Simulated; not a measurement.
# BNH+ (singlet): one geometry, many settings

What do other methods and options give for BNH+ (singlet) at this geometry, and how long do they take?

The runs use an electronic-structure code, Gaussian basis; the settings change from run to run.

17 further runs of the same task are left out: 11 that didn't finish, 6 set aside as unsound or not needed.

**1. What is computed**

The geometry is a PBE0/def2-TZVP stationary point (not a proven minimum) of the parent state, kept for this charge and spin.

3 atoms, charge 1, spin multiplicity 1.

Atoms are counted from 1 here; the program's logs count them from 0.

Bond lengths: B1–N2 1.306 Å, B1–H3 1.174 Å. Angles: N2–B1–H3 180.0°.

**2. BCCD on RHF/6-31G**

Input file in.yaml:

```yaml
crystal:
  periodic: [false, false, false]
  atoms:
    - {symbol: B, position_ang: [0.000000, 0.000000, 0.043923]}
    - {symbol: N, position_ang: [0.000000, 0.000000, -1.261739]}
    - {symbol: H, position_ang: [0.000000, 0.000000, 1.217815]}
basis:
  gaussian: {orbitals: 6-31G}
total_charge: 1
magnetization: {spin_polarized: false}
correlation: {method: bccd, electrons: outside_noble_gas}
```

Run with:

```bash
$ dft run in.yaml --threads 1 --pin off --events-out ev --progress --plain --max-ram 2393MiB
```

Log:

```text
Functional definition: HF
  name "HF"
  cite "Fock, Z. Phys. 61, 126 (1930) doi:10.1007/BF01340294"
  parent pbe
  exchange = exact_x
  correlation = 0
290 factors; integrals over basis functions are off by at most 2.0e-4 eV
mean field evaluation 1: about -2152.7759 eV, gradient 2.1e1 eV
mean field evaluation 2: about -2152.7772 eV, gradient 2.1e1 eV
mean field evaluation 4: about -2153.9964 eV, gradient 1.2e0 eV
mean field evaluation 8: about -2154.0041 eV, gradient 1.0e-3 eV
mean field evaluation 16: about -2151.6068 eV, gradient 2.4e1 eV
mean field evaluation 32: about -2151.8619 eV, gradient 4.7e0 eV
mean field evaluation 64: about -2149.8563 eV, gradient 3.6e-2 eV
mean field -2154.00414400 eV, -79.1581922554 hartree, gradient 6.6e-6 eV, S^2 0.000000; 4 other end points of the search recorded, 0 dependent functions left out; unrestricted orbitals would lower it
mean field evaluation 96: about -2154.0041 eV, gradient 1.6e-3 eV
unrestricted determinant -2155.44927371 eV, -79.2112997929 hartree, S^2 1.0000
2 core orbitals not correlated: weight in the atoms' cores, before any rotation towards them, 1.000 or more for the frozen orbitals, at most 0.000 for the correlated occupied ones
reference -2154.00414400 eV, -79.1581922554 hartree; 4, 4 occupied and 14, 14 virtual orbitals, 290 factors
second order -2.82084674 eV of doubles, -0.00000000 eV of singles
cycle   1  -3.26281639 eV  change   -4.4e-1 eV  update   7.1e-2
cycle   2  -3.49181315 eV  change   -2.3e-1 eV  update   3.2e-2
cycle   3  -3.57416216 eV  change   -8.2e-2 eV  update   1.8e-2
cycle   4  -3.58305664 eV  change   -8.9e-3 eV  update   9.9e-3
cycle   5  -3.59480879 eV  change   -1.2e-2 eV  update   6.0e-3
cycle   6  -3.59862042 eV  change   -3.8e-3 eV  update   3.4e-3
cycle   7  -3.60014304 eV  change   -1.5e-3 eV  update   2.5e-3
cycle   8  -3.60238948 eV  change   -2.2e-3 eV  update   2.1e-3
cycle   9  -3.60229585 eV  change    9.4e-5 eV  update   1.6e-3
cycle  10  -3.60274912 eV  change   -4.5e-4 eV  update   1.0e-3
cycle  11  -3.60305791 eV  change   -3.1e-4 eV  update   5.8e-4
cycle  12  -3.60335665 eV  change   -3.0e-4 eV  update   2.9e-4
cycle  13  -3.60317993 eV  change    1.8e-4 eV  update   1.6e-4
cycle  14  -3.60314015 eV  change    4.0e-5 eV  update   5.0e-5
cycle  15  -3.60314806 eV  change   -7.9e-6 eV  update   1.9e-5
cycle  16  -3.60315090 eV  change   -2.8e-6 eV  update   6.7e-6
Total energy: -2157.60729490 eV, -79.2906056087 hartree
```

It took 0.36 s on 1 thread of Arm Neoverse V1, shared host.

From the report: correlation -3.6032 eV; largest double amplitude 0.14.

**3. BCCD on RHF/def2-SVPD**

in.yaml, as its differences from that of step 2:

```diff
@@ -7,5 +7,6 @@
 basis:
-  gaussian: {orbitals: 6-31G}
+  gaussian: {orbitals: def2-SVPD}
 total_charge: 1
 magnetization: {spin_polarized: false}
-correlation: {method: bccd, electrons: outside_noble_gas}
+correlation: {method: bccd, electrons: valence}
+scf: {lower_state_search: off}
```

Same command.

Log:

```text
Functional definition: HF
  name "HF"
  cite "Fock, Z. Phys. 61, 126 (1930) doi:10.1007/BF01340294"
  parent pbe
  exchange = exact_x
  correlation = 0
these checks for a lower state are left out or cut short: stability, starts, cluster_reference, orbital_swaps, neighbouring_geometries, increment
474 factors; integrals over basis functions are off by at most 8.0e-4 eV
mean field evaluation 1: about -2152.0680 eV, gradient 2.1e1 eV
mean field evaluation 2: about -2152.0691 eV, gradient 2.1e1 eV
mean field evaluation 4: about -2153.2816 eV, gradient 1.3e0 eV
mean field evaluation 8: about -2153.2902 eV, gradient 9.1e-4 eV
mean field -2153.29022506 eV, -79.1319562184 hartree, gradient 7.4e-6 eV, S^2 0.000000; 0 other end points of the search recorded, 0 dependent functions left out
2 core orbitals not correlated: weight in the atoms' cores, before any rotation towards them, 1.000 or more for the frozen orbitals, at most 0.000 for the correlated occupied ones
reference -2153.29022506 eV, -79.1319562184 hartree; 4, 4 occupied and 42, 42 virtual orbitals, 474 factors
second order -4.55266598 eV of doubles, -0.00000000 eV of singles
cycle   1  -5.19746439 eV  change   -6.4e-1 eV  update   6.8e-2
cycle   2  -5.46910039 eV  change   -2.7e-1 eV  update   3.3e-2
cycle   3  -5.54755256 eV  change   -7.8e-2 eV  update   1.9e-2
cycle   4  -5.55927237 eV  change   -1.2e-2 eV  update   1.2e-2
cycle   5  -5.57845294 eV  change   -1.9e-2 eV  update   7.6e-3
cycle   6  -5.58530905 eV  change   -6.9e-3 eV  update   4.6e-3
cycle   7  -5.58817807 eV  change   -2.9e-3 eV  update   3.1e-3
cycle   8  -5.59061240 eV  change   -2.4e-3 eV  update   2.2e-3
cycle   9  -5.59090079 eV  change   -2.9e-4 eV  update   1.3e-3
cycle  10  -5.59150378 eV  change   -6.0e-4 eV  update   5.5e-4
cycle  11  -5.59155172 eV  change   -4.8e-5 eV  update   2.6e-4
cycle  12  -5.59154914 eV  change    2.6e-6 eV  update   1.2e-4
cycle  13  -5.59148952 eV  change    6.0e-5 eV  update   6.3e-5
cycle  14  -5.59145187 eV  change    3.8e-5 eV  update   2.7e-5
cycle  15  -5.59145234 eV  change   -4.7e-7 eV  update   1.1e-5
cycle  16  -5.59145408 eV  change   -1.7e-6 eV  update   4.6e-6
Total energy: -2158.88167914 eV, -79.3374383660 hartree
Checks for a lower state left out: stability, starts, cluster_reference, orbital_swaps, neighbouring_geometries, increment
```

Run time: 0.57 s. Hardware: 1 thread of Arm Neoverse V1, shared host.

From the report: correlation -5.5915 eV; largest double amplitude 0.17.

**4. NEVPT2(2,4)/def2-mTZVP**

Input file in.yaml:

```yaml
crystal:
  periodic: [false, false, false]
  atoms:
    - {symbol: B, position_ang: [0.000000, 0.000000, 0.043923]}
    - {symbol: N, position_ang: [0.000000, 0.000000, -1.261739]}
    - {symbol: H, position_ang: [0.000000, 0.000000, 1.217815]}
basis:
  gaussian: {orbitals: def2-mTZVP, fitting: {mean_field: def2-universal-jkfit}}
total_charge: 1
correlation: {method: sc_nevpt2, electrons: all, active_space: {window: {electrons: 2, orbitals: 4}}}
output: {forces: true}
```

Launched as before.

Log:

```text
Functional definition: HF
  name "HF"
  cite "Fock, Z. Phys. 61, 126 (1930) doi:10.1007/BF01340294"
  parent pbe
  exchange = exact_x
  correlation = 0
170 factors; integrals over basis functions are off by at most 4.0e-1 eV
mean field evaluation 1: about -2154.2798 eV, gradient 2.4e1 eV
mean field evaluation 2: about -2155.5004 eV, gradient 8.8e0 eV
mean field evaluation 4: about -2155.6743 eV, gradient 2.3e-1 eV
mean field evaluation 8: about -2155.6585 eV, gradient 2.0e0 eV
mean field evaluation 16: about -2151.2853 eV, gradient 4.0e-5 eV
mean field -2155.67468600 eV, -79.2195835419 hartree, gradient 1.1e-6 eV, S^2 0.000000; 4 other end points of the search recorded, 0 dependent functions left out; unrestricted orbitals would lower it
reference -2155.67468600 eV, -79.2195835419 hartree; 6, 6 occupied and 35, 35 virtual orbitals, 170 factors
state -2156.81124536 eV, -79.2613513277 hartree
state -2156.81124536 eV, -79.2613513277 hartree; corrected -2161.73592866 eV, -79.4423301010 hartree
the calculation of the forces begins
Total energy: -2161.73592866 eV, -79.4423301010 hartree
Atom 0 at     0.000000     0.000000     0.043923 Å, force    -0.000000    -0.000000     6.399998 eV/Å
Atom 1 at     0.000000     0.000000    -1.261739 Å, force    -0.000000     0.000000    -6.129314 eV/Å
Atom 2 at     0.000000     0.000000     1.217815 Å, force     0.000000    -0.000000    -0.270684 eV/Å
Dipole moment:     0.000000     0.000000     0.566387 e Å
```

Run time: 0.33 s. Hardware: 1 thread of Arm Neoverse V1, shared host.

From the report: 8 determinants; active occupations 0.99, 0.99, 0.01, 0.01.

**5. MRCISD+Q(relaxed)(2,5)/6-31G**

Input file in.yaml:

```yaml
crystal:
  periodic: [false, false, false]
  atoms:
    - {symbol: B, position_ang: [0.000000, 0.000000, 0.043923]}
    - {symbol: N, position_ang: [0.000000, 0.000000, -1.261739]}
    - {symbol: H, position_ang: [0.000000, 0.000000, 1.217815]}
basis:
  gaussian: {orbitals: 6-31G, fitting: {mean_field: def2-universal-jkfit}}
total_charge: 1
correlation: {method: fic_mrcisd_q_relaxed, electrons: valence, active_space: {window: {electrons: 2, orbitals: 5}, states: [{multiplicity: 1, weights: [1, 1]}, {multiplicity: 3, weights: [1]}]}}
accuracy: high
```

Same command.

Log:

```text
Functional definition: HF
  name "HF"
  cite "Fock, Z. Phys. 61, 126 (1930) doi:10.1007/BF01340294"
  parent pbe
  exchange = exact_x
  correlation = 0
170 factors; integrals over basis functions are off by at most 3.3e-2 eV
mean field evaluation 1: about -2152.7756 eV, gradient 2.1e1 eV
mean field evaluation 2: about -2153.8371 eV, gradient 8.2e0 eV
mean field evaluation 4: about -2154.0035 eV, gradient 2.3e-1 eV
mean field evaluation 8: about -2153.9901 eV, gradient 1.6e0 eV
mean field evaluation 16: about -2149.8560 eV, gradient 6.1e-5 eV
mean field -2154.00393141 eV, -79.1581844429 hartree, gradient 7.4e-9 eV, S^2 0.000000; 4 other end points of the search recorded, 0 dependent functions left out; unrestricted orbitals would lower it
reference -2154.00393141 eV, -79.1581844429 hartree; 6, 6 occupied and 14, 14 virtual orbitals, 170 factors
state -2155.15760273 eV, -79.2005810820 hartree
state -2155.14613480 eV, -79.2001596432 hartree
contracted CI cycle   1: correlation 0.00000000 eV, 0.0000000000 hartree, residual 1.29e1 eV
contracted CI cycle   2: correlation -2.39597717 eV, -0.0880505369 hartree, residual 2.75e0 eV
contracted CI cycle   3: correlation -2.53666045 eV, -0.0932205522 hartree, residual 1.13e0 eV
contracted CI cycle   4: correlation -2.56270001 eV, -0.0941774881 hartree, residual 4.58e-1 eV
contracted CI cycle   5: correlation -2.56758758 eV, -0.0943571031 hartree, residual 1.78e-1 eV
contracted CI cycle   6: correlation -2.56817749 eV, -0.0943787821 hartree, residual 1.02e-1 eV
contracted CI cycle   7: correlation -2.56840153 eV, -0.0943870154 hartree, residual 5.42e-2 eV
contracted CI cycle   8: correlation -2.56847083 eV, -0.0943895621 hartree, residual 2.59e-2 eV
contracted CI cycle   9: correlation -2.56848644 eV, -0.0943901358 hartree, residual 1.19e-2 eV
contracted CI cycle  10: correlation -2.56848980 eV, -0.0943902591 hartree, residual 6.35e-3 eV
contracted CI cycle  11: correlation -2.56849093 eV, -0.0943903006 hartree, residual 3.86e-3 eV
contracted CI cycle  12: correlation -2.56849148 eV, -0.0943903211 hartree, residual 3.20e-3 eV
contracted CI cycle  13: correlation -2.56849186 eV, -0.0943903349 hartree, residual 2.47e-3 eV
contracted CI cycle  14: correlation -2.56849200 eV, -0.0943903399 hartree, residual 1.07e-3 eV
contracted CI cycle  15: correlation -2.56849202 eV, -0.0943903409 hartree, residual 6.16e-4 eV
contracted CI cycle  16: correlation -2.56849203 eV, -0.0943903412 hartree, residual 3.38e-4 eV
contracted CI cycle  17: correlation -2.56849204 eV, -0.0943903413 hartree, residual 2.39e-4 eV
contracted CI cycle  18: correlation -2.56849204 eV, -0.0943903414 hartree, residual 1.24e-4 eV
contracted CI cycle  19: correlation -2.56849204 eV, -0.0943903414 hartree, residual 7.16e-5 eV
contracted CI cycle  20: correlation -2.56849204 eV, -0.0943903414 hartree, residual 3.49e-5 eV
contracted CI cycle  21: correlation -2.56849204 eV, -0.0943903414 hartree, residual 1.82e-5 eV
contracted CI cycle  22: correlation -2.56849204 eV, -0.0943903414 hartree, residual 9.66e-6 eV
state -2155.15760273 eV, -79.2005810820 hartree; corrected -2157.84886763 eV, -79.2994832430 hartree
contracted CI cycle   1: correlation 0.00000000 eV, 0.0000000000 hartree, residual 1.29e1 eV
contracted CI cycle   2: correlation -2.40601825 eV, -0.0884195398 hartree, residual 2.76e0 eV
contracted CI cycle   3: correlation -2.54447488 eV, -0.0935077270 hartree, residual 1.17e0 eV
contracted CI cycle   4: correlation -2.57242400 eV, -0.0945348383 hartree, residual 4.78e-1 eV
contracted CI cycle   5: correlation -2.57745660 eV, -0.0947197828 hartree, residual 1.99e-1 eV
contracted CI cycle   6: correlation -2.57825829 eV, -0.0947492445 hartree, residual 9.59e-2 eV
contracted CI cycle   7: correlation -2.57849788 eV, -0.0947580493 hartree, residual 4.91e-2 eV
contracted CI cycle   8: correlation -2.57855894 eV, -0.0947602931 hartree, residual 2.19e-2 eV
contracted CI cycle   9: correlation -2.57856940 eV, -0.0947606776 hartree, residual 8.49e-3 eV
contracted CI cycle  10: correlation -2.57857097 eV, -0.0947607355 hartree, residual 3.62e-3 eV
contracted CI cycle  11: correlation -2.57857125 eV, -0.0947607456 hartree, residual 1.44e-3 eV
contracted CI cycle  12: correlation -2.57857130 eV, -0.0947607473 hartree, residual 6.02e-4 eV
contracted CI cycle  13: correlation -2.57857131 eV, -0.0947607476 hartree, residual 2.84e-4 eV
contracted CI cycle  14: correlation -2.57857131 eV, -0.0947607477 hartree, residual 1.30e-4 eV
contracted CI cycle  15: correlation -2.57857131 eV, -0.0947607477 hartree, residual 6.15e-5 eV
contracted CI cycle  16: correlation -2.57857131 eV, -0.0947607477 hartree, residual 3.01e-5 eV
contracted CI cycle  17: correlation -2.57857131 eV, -0.0947607477 hartree, residual 1.19e-5 eV
contracted CI cycle  18: correlation -2.57857131 eV, -0.0947607477 hartree, residual 4.37e-6 eV
state -2155.14613480 eV, -79.2001596432 hartree; corrected -2157.84847657 eV, -79.2994688718 hartree
state -2156.42336193 eV, -79.2470968748 hartree
contracted CI cycle   1: correlation 0.00000000 eV, 0.0000000000 hartree, residual 1.30e1 eV
contracted CI cycle   2: correlation -2.47708344 eV, -0.0910311374 hartree, residual 2.79e0 eV
contracted CI cycle   3: correlation -2.62023544 eV, -0.0962918765 hartree, residual 1.08e0 eV
contracted CI cycle   4: correlation -2.64378099 eV, -0.0971571593 hartree, residual 4.16e-1 eV
contracted CI cycle   5: correlation -2.64747325 eV, -0.0972928475 hartree, residual 1.76e-1 eV
contracted CI cycle   6: correlation -2.64810777 eV, -0.0973161655 hartree, residual 7.71e-2 eV
contracted CI cycle   7: correlation -2.64826406 eV, -0.0973219091 hartree, residual 3.55e-2 eV
contracted CI cycle   8: correlation -2.64829655 eV, -0.0973231030 hartree, residual 1.50e-2 eV
contracted CI cycle   9: correlation -2.64830173 eV, -0.0973232934 hartree, residual 5.75e-3 eV
contracted CI cycle  10: correlation -2.64830250 eV, -0.0973233219 hartree, residual 2.36e-3 eV
contracted CI cycle  11: correlation -2.64830263 eV, -0.0973233265 hartree, residual 9.58e-4 eV
contracted CI cycle  12: correlation -2.64830265 eV, -0.0973233272 hartree, residual 3.82e-4 eV
contracted CI cycle  13: correlation -2.64830265 eV, -0.0973233273 hartree, residual 1.66e-4 eV
contracted CI cycle  14: correlation -2.64830265 eV, -0.0973233274 hartree, residual 7.18e-5 eV
contracted CI cycle  15: correlation -2.64830265 eV, -0.0973233274 hartree, residual 3.40e-5 eV
contracted CI cycle  16: correlation -2.64830265 eV, -0.0973233274 hartree, residual 1.46e-5 eV
state -2156.42336193 eV, -79.2470968748 hartree; corrected -2159.20505654 eV, -79.3493222660 hartree
Total energy: -2158.30080025 eV, -79.3160914603 hartree
```

Wall time 0.84 s (1 thread of Arm Neoverse V1, shared host).

From the report: 25 determinants; active occupations (of the averaged states) 1.00, 0.98, 0.01, 0.01, 0.00.

**6. MP2 on UHF/6-31G**

Input file in.yaml:

```yaml
crystal:
  periodic: [false, false, false]
  atoms:
    - {symbol: B, position_ang: [0.000000, 0.000000, 0.043923]}
    - {symbol: N, position_ang: [0.000000, 0.000000, -1.261739]}
    - {symbol: H, position_ang: [0.000000, 0.000000, 1.217815]}
basis:
  gaussian: {orbitals: 6-31G}
total_charge: 1
magnetization: {spin_polarized: true, initial_magnetization: 0}
correlation: {method: mp2, electrons: outside_noble_gas}
accuracy: high
output: {forces: true}
```

Launched as before.

Log:

```text
Functional definition: HF
  name "HF"
  cite "Fock, Z. Phys. 61, 126 (1930) doi:10.1007/BF01340294"
  parent pbe
  exchange = exact_x
  correlation = 0
464 factors; integrals over basis functions are off by at most 3.3e-9 eV
mean field evaluation 1: about -2152.7759 eV, gradient 1.5e1 eV
mean field evaluation 2: about -2152.7773 eV, gradient 1.5e1 eV
mean field evaluation 4: about -2153.9964 eV, gradient 8.4e-1 eV
mean field evaluation 8: about -2154.0042 eV, gradient 6.7e-4 eV
mean field evaluation 16: about -2154.2490 eV, gradient 1.5e0 eV
mean field evaluation 32: about -2149.5216 eV, gradient 5.3e0 eV
mean field evaluation 64: about -2150.5590 eV, gradient 1.9e1 eV
mean field evaluation 96: about -2155.4492 eV, gradient 9.3e-2 eV
mean field evaluation 128: about -2154.1959 eV, gradient 7.6e-1 eV
mean field evaluation 160: about -2153.9877 eV, gradient 1.1e0 eV
mean field evaluation 192: about -2154.0292 eV, gradient 1.1e0 eV
mean field -2155.44930924 eV, -79.2113010985 hartree, gradient 6.3e-9 eV, S^2 1.000000; 18 other end points of the search recorded, 0 dependent functions left out
2 core orbitals not correlated: weight in the atoms' cores, before any rotation towards them, 1.000 or more for the frozen orbitals, at most 0.000 for the correlated occupied ones
reference -2155.44930924 eV, -79.2113010985 hartree; 4, 4 occupied and 14, 14 virtual orbitals, 464 factors
second order -2.43157788 eV of doubles, -0.00000000 eV of singles
the calculation of the forces begins
Total energy: -2157.88088712 eV, -79.3006599373 hartree
Atom 0 at     0.000000     0.000000     0.043923 Å, force     0.000000    -0.000000     7.831882 eV/Å
Atom 1 at     0.000000     0.000000    -1.261739 Å, force    -0.000000     0.000000    -7.748818 eV/Å
Atom 2 at     0.000000     0.000000     1.217815 Å, force     0.000000     0.000000    -0.083064 eV/Å
Dipole moment:     0.000000     0.000000     0.644161 e Å
```

Wall time 0.63 s (1 thread of Arm Neoverse V1, shared host).

From the report: ⟨S²⟩ of the determinant 1.000 (pure singlet: 0.00). The determinant is far from a pure spin state, so its energy mixes those of several spin states (harmless only where they are near-degenerate, as at dissociation).

**7. CISD/6-31G**

in.yaml, as its differences from that of step 6:

```diff
@@ -9,4 +9,3 @@
 total_charge: 1
-magnetization: {spin_polarized: true, initial_magnetization: 0}
-correlation: {method: mp2, electrons: outside_noble_gas}
+correlation: {active_space: {ras: {orbitals: [4, 0, 14], electrons: 8, max_holes: 2, max_particles: 2}, fixed_orbitals: true}}
 accuracy: high
```

Same command.

Log:

```text
Functional definition: HF
  name "HF"
  cite "Fock, Z. Phys. 61, 126 (1930) doi:10.1007/BF01340294"
  parent pbe
  exchange = exact_x
  correlation = 0
464 factors; integrals over basis functions are off by at most 3.3e-9 eV
mean field evaluation 1: about -2152.7759 eV, gradient 2.1e1 eV
mean field evaluation 2: about -2152.7773 eV, gradient 2.1e1 eV
mean field evaluation 4: about -2153.9964 eV, gradient 1.2e0 eV
mean field evaluation 8: about -2154.0042 eV, gradient 1.0e-3 eV
mean field evaluation 16: about -2154.0042 eV, gradient 2.7e-2 eV
mean field evaluation 32: about -2150.1798 eV, gradient 2.3e0 eV
mean field -2154.00416198 eV, -79.1581929163 hartree, gradient 5.2e-8 eV, S^2 0.000000; 4 other end points of the search recorded, 0 dependent functions left out
reference -2154.00416198 eV, -79.1581929163 hartree; 6, 6 occupied and 14, 14 virtual orbitals, 464 factors
state -2157.42199803 eV, -79.2837960746 hartree
the calculation of the forces begins
Total energy: -2157.42199803 eV, -79.2837960746 hartree
Atom 0 at     0.000000     0.000000     0.043923 Å, force     0.000000    -0.000000     7.659384 eV/Å
Atom 1 at     0.000000     0.000000    -1.261739 Å, force    -0.000000     0.000000    -7.664499 eV/Å
Atom 2 at     0.000000     0.000000     1.217815 Å, force    -0.000000     0.000000     0.005115 eV/Å
Dipole moment:     0.000000     0.000000     0.558202 e Å
```

It took 0.54 s on 1 thread of Arm Neoverse V1, shared host.

From the report: 1,347 determinants.

**8. NEVPT2(10,7)/6-31G**

in.yaml, as its differences from that of step 7:

```diff
@@ -9,4 +9,5 @@
 total_charge: 1
-correlation: {active_space: {ras: {orbitals: [4, 0, 14], electrons: 8, max_holes: 2, max_particles: 2}, fixed_orbitals: true}}
+hamiltonian: {pseudopotentials: {relativity: scalar}}
+correlation: {method: sc_nevpt2, electrons: all, active_space: {window: {electrons: 10, orbitals: 7}}}
 accuracy: high
-output: {forces: true}
+scf: {lower_state_search: off}
```

The command is unchanged.

Log:

```text
Functional definition: HF
  name "HF"
  cite "Fock, Z. Phys. 61, 126 (1930) doi:10.1007/BF01340294"
  parent pbe
  exchange = exact_x
  correlation = 0
these checks for a lower state are left out or cut short: stability, starts, cluster_reference, orbital_swaps, neighbouring_geometries, increment
466 factors; integrals over basis functions are off by at most 3.3e-9 eV
mean field evaluation 1: about -2153.7063 eV, gradient 2.1e1 eV
mean field evaluation 2: about -2153.7076 eV, gradient 2.1e1 eV
mean field evaluation 4: about -2154.9270 eV, gradient 1.2e0 eV
mean field evaluation 8: about -2154.9347 eV, gradient 1.0e-3 eV
mean field -2154.93466734 eV, -79.1923883576 hartree, gradient 5.2e-8 eV, S^2 0.000000; 0 other end points of the search recorded, 0 dependent functions left out
reference -2154.93466734 eV, -79.1923883576 hartree; 6, 6 occupied and 14, 14 virtual orbitals, 466 factors
state -2156.18806773 eV, -79.2384499721 hartree
state -2156.18806773 eV, -79.2384499721 hartree; corrected -2157.76246430 eV, -79.2963079789 hartree
WARN: 1 active orbitals are nearly empty or full. The corrections depend on them more than the energy does, and are more stable in an active space without them
Total energy: -2157.76246430 eV, -79.2963079789 hartree
Relativity: scalar
Checks for a lower state left out: stability, starts, cluster_reference, orbital_swaps, neighbouring_geometries, increment
```

Run time: 0.36 s. Hardware: 1 thread of Arm Neoverse V1, shared host.

From the report: 133 determinants; active occupations 2.00, 2.00, 1.99, 1.95, 1.93, 0.08, 0.04. 

[end of part 1 of 2]
